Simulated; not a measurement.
With PBE+D3(BJ) (plane waves, PAW), C in the diamond structure (Fd-3m) relaxes to a = 3.557 Å. C has 4 nearest neighbours from 1.54 Å (tetrahedral).

The Kohn–Sham gap is 4.15 eV (indirect). The valence maximum lies at Γ and the conduction minimum on the Γ–X line, 73 % of the way from Γ (6 equivalent valleys).

Measured, for comparison: gap (eV) 5.48 [0 K or low temperature; as given in arXiv:1206.3780] against 4.15; a (Å) 3.553 [static lattice; 0 K; as given in Daniel Mejia-Rodriguez, S. B. Trickey, Physical review. B. (2018), arXiv:1807.09216] against 3.557. The calculation is for a static lattice.

The cell was relaxed with PBE+D3(BJ) under the symmetry of its start.

Potentials: the later of the program's two PAW sets.
